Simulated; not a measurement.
**AlMgH₂ (quartet): correlated methods under varied settings**

What do other methods and options give for AlMgH₂ (quartet) at this geometry, and how long do they take?

Method: the settings change from run to run; program: unnamed code, Gaussian basis.

21 further runs of the same task are left out: 1 for a mislabelled method, 9 that didn't finish, 11 set aside as unsound or not needed.

### Step 1. The system

The geometry is a PBE0/def2-TZVP stationary point (not a proven minimum).

4 atoms, charge 0, spin multiplicity 4.

Atoms are counted from 1 here; the program's logs count them from 0.

Bond lengths: Al1–H3 1.585 Å, Al1–H4 1.685 Å, Mg2–H4 1.892 Å. Angles: H3–Al1–H4 120.6°, Al1–H4–Mg2 97.5°.

### Step 2. CCSDT on ROHF/6-31G

in.yaml

```yaml
crystal:
  periodic: [false, false, false]
  atoms:
    - {symbol: Al, position_ang: [0.000000, 0.056189, 1.220938]}
    - {symbol: Mg, position_ang: [0.000000, -0.001415, -1.471349]}
    - {symbol: H, position_ang: [0.000000, -0.327222, 2.759073]}
    - {symbol: H, position_ang: [0.000000, -1.142799, 0.037065]}
basis:
  gaussian: {orbitals: 6-31G}
magnetization: {spin_polarized: false, initial_magnetization: 3}
correlation: {method: ccsdt, electrons: valence, diis_vectors: 12}
```

Run with:

```console
dft run in.yaml --threads 1 --pin off --events-out ev --progress --plain --max-ram 2393MiB
```

Output (excerpt; [...] marks lines left out):

```text
Functional definition: HF
  name "HF"
  cite "Fock, Z. Phys. 61, 126 (1930) doi:10.1007/BF01340294"
  parent pbe
[...]
607 factors; integrals over basis functions are off by at most 1.3e-7 eV
[...]
mean field -12042.40621208 eV, -442.5502656580 hartree, gradient 9.5e-6 eV, S^2 3.750000; 3 other end points of the search recorded, 0 dependent functions left out
[...]
determinant -12042.40621208 eV, -442.5502656580 hartree, with singles and doubles -12044.05332588 eV, -442.6107959735 hartree
determinant -12040.48255321 eV, -442.4795724982 hartree, with singles and doubles -12041.99131085 eV, -442.5350183187 hartree
determinant -12039.90455179 eV, -442.4583313380 hartree, with singles and doubles -12041.64800777 eV, -442.5224021635 hartree
determinant -12038.98350037 eV, -442.4244833224 hartree, with singles and doubles -12040.72649267 eV, -442.4885371081 hartree
6 core orbitals not correlated, not the lowest: weight in the atoms' cores, before any rotation towards them, 1.000 or more for the frozen orbitals, at most 0.000 for the correlated occupied ones
reference -12042.40621208 eV, -442.5502656580 hartree; 9, 6 occupied and 15, 18 virtual orbitals, 607 factors
second order -1.13962540 eV of doubles, -0.01353360 eV of singles
cycle   1  -1.45337541 eV  change   -3.0e-1 eV  update   6.2e-2
[...]
cycle  14  -1.70064740 eV  change    1.8e-6 eV  update   1.5e-6
Total energy: -12044.10685948 eV, -442.6127632970 hartree
```

Wall time 2.4 s (1 thread of AMD EPYC 9R45, shared host).

From the report: correlation -1.7006 eV; T1 0.017; largest double amplitude 0.05.

### Step 3. NEVPT2(5,7)/6-31G

Changes to in.yaml since step 2:

```diff
@@ -10,2 +10,3 @@
 magnetization: {spin_polarized: false, initial_magnetization: 3}
-correlation: {method: ccsdt, electrons: valence, diis_vectors: 12}
+correlation: {method: sc_nevpt2, electrons: outside_noble_gas, active_space: {window: {electrons: 5, orbitals: 7}, states: [{multiplicity: 4, weights: [1, 1, 1]}]}}
+output: {forces: true}
```

Launched as before.

Output (excerpt; [...] marks lines left out):

```text
Functional definition: HF
  name "HF"
  cite "Fock, Z. Phys. 61, 126 (1930) doi:10.1007/BF01340294"
  parent pbe
[...]
607 factors; integrals over basis functions are off by at most 1.3e-7 eV
[...]
mean field -12042.40621208 eV, -442.5502656580 hartree, gradient 9.5e-6 eV, S^2 3.750000; 0 other end points of the search recorded, 0 dependent functions left out
reference -12042.40621208 eV, -442.5502656580 hartree; 15, 12 occupied and 15, 18 virtual orbitals, 607 factors
state -12042.85918027 eV, -442.5669119317 hartree
state -12040.90650673 eV, -442.4951525027 hartree
state -12040.55937529 eV, -442.4823956577 hartree
state -12042.85918027 eV, -442.5669119317 hartree; corrected -12043.63502430 eV, -442.5954236739 hartree
state -12040.90650673 eV, -442.4951525027 hartree; corrected -12041.55743253 eV, -442.5190735845 hartree
state -12040.55937529 eV, -442.4823956577 hartree; corrected -12041.25018360 eV, -442.5077823947 hartree
[...]
Total energy: -12042.14754681 eV, -442.5407598844 hartree
Atom 0 at     0.000000     0.056189     1.220938 Å, force     0.000000     0.458818     1.120804 eV/Å
Atom 1 at     0.000000    -0.001415    -1.471349 Å, force    -0.000000    -0.069269    -1.851626 eV/Å
Atom 2 at     0.000000    -0.327222     2.759073 Å, force    -0.000000    -0.362555     0.527697 eV/Å
Atom 3 at     0.000000    -1.142799     0.037065 Å, force    -0.000000    -0.026995     0.203125 eV/Å
Dipole moment:    -0.000000     0.085196     0.247728 e Å
```

Run time: 0.99 s. Hardware: 1 thread of AMD EPYC 9R45, shared host.

From the report: 130 determinants; active occupations (of the averaged states) 1.97, 1.00, 0.96, 0.37, 0.37, 0.30, 0.03.

### Step 4. CCSDT(Q) on ROHF/6-31G

in.yaml

```yaml
crystal:
  periodic: [false, false, false]
  atoms:
    - {symbol: Al, position_ang: [0.000000, 0.056189, 1.220938]}
    - {symbol: Mg, position_ang: [0.000000, -0.001415, -1.471349]}
    - {symbol: H, position_ang: [0.000000, -0.327222, 2.759073]}
    - {symbol: H, position_ang: [0.000000, -1.142799, 0.037065]}
basis:
  gaussian: {orbitals: 6-31G, point_charges: [{charge: -1.00, position_ang: [4.780, -0.360, 0.858]}]}
magnetization: {spin_polarized: false, initial_magnetization: 3}
correlation: {method: ccsdt_q, electrons: outside_noble_gas}
scf: {lower_state_search: full}
```

Same command.

Output (excerpt; [...] marks lines left out):

```text
Functional definition: HF
  name "HF"
  cite "Fock, Z. Phys. 61, 126 (1930) doi:10.1007/BF01340294"
  parent pbe
[...]
607 factors; integrals over basis functions are off by at most 1.3e-7 eV
[...]
mean field -12042.46110671 eV, -442.5522829982 hartree, gradient 1.8e-6 eV, S^2 3.750000; 8 other end points of the search recorded, 0 dependent functions left out
determinant -12042.46110671 eV, -442.5522829982 hartree, with singles and doubles -12044.03686948 eV, -442.6101912119 hartree
determinant -12040.95399000 eV, -442.4968974808 hartree, with singles and doubles -12042.37154888 eV, -442.5489918087 hartree
determinant -12040.14831848 eV, -442.4672895984 hartree, with singles and doubles -12041.81109839 eV, -442.5283956333 hartree
10 core orbitals not correlated: weight in the atoms' cores, before any rotation towards them, 1.000 or more for the frozen orbitals, at most 0.000 for the correlated occupied ones
reference -12042.46110671 eV, -442.5522829982 hartree; 5, 2 occupied and 15, 18 virtual orbitals, 607 factors
second order -1.06714629 eV of doubles, -0.01233325 eV of singles
cycle   1  -1.38346848 eV  change   -3.0e-1 eV  update   6.3e-2
[...]
cycle  17  -1.62793974 eV  change    4.7e-7 eV  update   3.4e-7
perturbative correction -0.00091346 eV, -0.0000335692 hartree
Total energy: -12044.08995991 eV, -442.6121422495 hartree
```

Run time: 1.1 s. Hardware: 1 thread of AMD EPYC 9R45, shared host.

From the report: correlation -1.6289 eV; T1 0.025; largest double amplitude 0.05.

### Step 5. CCSDT(Q)/6-31G

in.yaml

```yaml
crystal:
  periodic: [false, false, false]
  atoms:
    - {symbol: Al, position_ang: [0.000000, 0.056189, 1.220938]}
    - {symbol: Mg, position_ang: [0.000000, -0.001415, -1.471349]}
    - {symbol: H, position_ang: [0.000000, -0.327222, 2.759073]}
    - {symbol: H, position_ang: [0.000000, -1.142799, 0.037065]}
basis:
  gaussian: {orbitals: 6-31G}
magnetization: {spin_polarized: true, initial_magnetization: 3}
hamiltonian: {xc: {name: B3LYP}}
correlation: {method: ccsdt_q, electrons: valence}
accuracy: high
scf: {omitted_lower_state_checks: [cluster_reference]}
```

Launched as before.

Output (excerpt; [...] marks lines left out):

```text
Functional definition: B3LYP
  name "B3LYP"
  cite "Stephens, Devlin, Chabalowski & Frisch, J. Phys. Chem. 98, 11623 (1994) doi:10.1021/j100096a001"
  cite "Becke, Phys. Rev. A 38, 3098 (1988) doi:10.1103/PhysRevA.38.3098"
  cite "Lee, Yang & Parr, Phys. Rev. B 37, 785 (1988) doi:10.1103/PhysRevB.37.785"
  cite "Vosko, Wilk & Nusair, Can. J. Phys. 58, 1200 (1980) doi:10.1139/p80-159"
[...]
662 factors; integrals over basis functions are off by at most 3.5e-9 eV
[...]
mean field -12070.50978306 eV, -443.5830528421 hartree, gradient 1.7e-8 eV, S^2 3.750849; 0 other end points of the search recorded, 0 dependent functions left out
6 core orbitals not correlated, not the lowest: weight in the atoms' cores, before any rotation towards them, 1.000 or more for the frozen orbitals, at most 0.000 for the correlated occupied ones
reference -12042.12905416 eV, -442.5400802921 hartree; 9, 6 occupied and 15, 18 virtual orbitals, 662 factors
second order -1.27637883 eV of doubles, -0.17379720 eV of singles
cycle   1  -1.72745932 eV  change   -2.8e-1 eV  update   5.8e-2
[...]
cycle  25  -1.93445100 eV  change  -3.9e-10 eV  update  7.8e-10
perturbative correction -0.00111838 eV, -0.0000410996 hartree
Total energy: -12044.06462353 eV, -442.6112111546 hartree
Checks for a lower state left out: cluster_reference
```

Run time: 9 s. Hardware: 1 thread of AMD EPYC 9R45, shared host; peak memory 0.34 GiB.

From the report: ⟨S²⟩ of the determinant 3.751 (pure quartet: 3.75); correlation -1.9356 eV; T1 0.018; largest double amplitude 0.05. The orbitals are Kohn-Sham ones, so correlation energy and T1 don't compare with those on Hartree-Fock orbitals.

### Step 6. CCSDT(Q) on UHF/cc-pVDZ

in.yaml

```yaml
crystal:
  periodic: [false, false, false]
  atoms:
    - {symbol: Al, position_ang: [0.000000, 0.056189, 1.220938]}
    - {symbol: Mg, position_ang: [0.000000, -0.001415, -1.471349]}
    - {symbol: H, position_ang: [0.000000, -0.327222, 2.759073]}
    - {symbol: H, position_ang: [0.000000, -1.142799, 0.037065]}
basis:
  gaussian: {orbitals: cc-pVDZ, point_charges: [{charge: 1.00, position_ang: [2.916, -0.402, -0.263]}]}
magnetization: {spin_polarized: true, initial_magnetization: 3}
correlation: {method: ccsdt_q, electrons: outside_noble_gas}
output: {forces: true}
```

Same command.

Output (excerpt; [...] marks lines left out):

```text
Functional definition: HF
  name "HF"
  cite "Fock, Z. Phys. 61, 126 (1930) doi:10.1007/BF01340294"
  parent pbe
[...]
854 factors; integrals over basis functions are off by at most 2.2e-7 eV
[...]
mean field -12044.97510568 eV, -442.6446707564 hartree, gradient 3.6e-6 eV, S^2 3.753507; 1 other end points of the search recorded, 0 dependent functions left out
determinant -12044.97510568 eV, -442.6446707564 hartree, with singles and doubles -12047.57093781 eV, -442.7400658276 hartree
determinant -12042.15114161 eV, -442.5408919908 hartree, with singles and doubles -12044.77996955 eV, -442.6374996358 hartree
10 core orbitals not correlated: weight in the atoms' cores, before any rotation towards them, 1.000 or more for the frozen orbitals, at most 0.000 for the correlated occupied ones
reference -12044.97510568 eV, -442.6446707564 hartree; 5, 2 occupied and 31, 34 virtual orbitals, 854 factors
second order -1.95523888 eV of doubles, -0.00000000 eV of singles
cycle   1  -2.39380477 eV  change   -4.4e-1 eV  update   6.6e-2
[...]
cycle  17  -2.68544483 eV  change    3.0e-7 eV  update   2.8e-7
perturbative correction -0.00220110 eV, -0.0000808889 hartree
[...]
Total energy: -12047.66275161 eV, -442.7434399225 hartree
Atom 0 at     0.000000     0.056189     1.220938 Å, force     0.567121     0.004090     0.255160 eV/Å
Atom 1 at     0.000000    -0.001415    -1.471349 Å, force     0.196208     0.020181    -0.319922 eV/Å
Atom 2 at     0.000000    -0.327222     2.759073 Å, force    -0.092163     0.025999    -0.015370 eV/Å
Atom 3 at     0.000000    -1.142799     0.037065 Å, force     0.012034    -0.160915    -0.032890 eV/Å
Dipole moment:    -1.065722     0.179566    -0.245564 e Å
```

Wall time 30 s (1 thread of AMD EPYC 9R45, shared host); peak memory 0.73 GiB.

From the report: ⟨S²⟩ of the determinant 3.754 (pure quartet: 3.75); correlation -2.6876 eV; T1 0.022; largest double amplitude 0.06.

### Step 7. All runs side by side

| level | correlated | functions | energy (eV) | time |
| --- | --- | --- | --- | --- |
| CCSDT on ROHF/6-31G | valence | 30 | -12044.1069 | 2.4 s |
| NEVPT2(5,7)/6-31G (mean of several states) | outside noble gas | 30 | -12042.1475 | 0.99 s |
| CCSDT(Q) on ROHF/6-31G (beside a point charge) | outside noble gas | 30 | -12044.0900 | 1.1 s |
| CCSDT(Q)/6-31G (on B3LYP orbitals) | valence | 30 | -12044.0646 | 9 s |
| CCSDT(Q) on UHF/cc-pVDZ (beside a point charge) | outside noble gas | 46 | -12047.6628 | 30 s |

### Step 8. Summary of results

```
quantity                                                  value
    runs                                                      5
quickest     NEVPT2(5,7)/6-31G (mean of several states), 0.99 s
 slowest  CCSDT(Q) on UHF/cc-pVDZ (beside a point charge), 30 s
```

**Reading.** Total energies in different bases, with other cores or another treatment of relativity can't be set against each other. CCSDT(Q) on UHF/cc-pVDZ (beside a point charge) took 30 times as long as NEVPT2(5,7)/6-31G (mean of several states); the jobs differ in more than the method.
